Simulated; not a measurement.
In HSE06 in a plane-wave PAW code, BaTiO3 in the cubic perovskite structure (Pm-3m) relaxes to a = 3.977 Å. Ba has 12 nearest neighbours from 2.81 Å (cuboctahedral); Ti has 6 nearest neighbours from 1.99 Å (octahedral).

The Kohn–Sham gap is 3.26 eV (indirect). The valence maximum lies at R and the conduction minimum at Γ. Gap from HSE06 with spin–orbit coupling: 3.23 eV (at the special points and the edges found without it).

An equation-of-state fit gives a bulk modulus of 1860 kbar. Bader charges are Ba +1.59, Ti +2.40, O -1.33 e.

Measured, for comparison: gap (eV) 3.20 [temperature not stated; as given in Yu-ichiro Matsushita, Kazuma Nakamura, Atsushi Oshiyama, Physical Review B (2011), arXiv:1104.2769] against 3.26 (3.23 with spin–orbit coupling); a (Å) 4.001 [high temperature; as given in Yubo Zhang, Jianwei Sun, John P. Perdew et al., Physical review. B. (2017), arXiv:1702.04817] against 3.977; B₀ (GPa) 162 [temperature not stated; as given in Yu-ichiro Matsushita, Kazuma Nakamura, Atsushi Oshiyama, Physical Review B (2011), arXiv:1104.2769] against 186. The calculation is for a static lattice.

This is a known high-temperature phase of the composition, computed here at zero pressure and temperature. The cell was relaxed with HSE06 under the symmetry of its start; its stability against distortions is not shown here. The run is not spin-polarised. The hybrid was solved on a coarse mesh, the path and, where they were found, the r²SCAN edge points; its band edges are the extreme levels among these. Scalar-relativistic: spin–orbit coupling is off unless named, which matters more the heavier the elements.

Potentials: the earlier of the program's two PAW sets. The files were generated under PBE; for other functionals the program regenerates the frozen cores, and for LDA and PBEsol the local potential too.
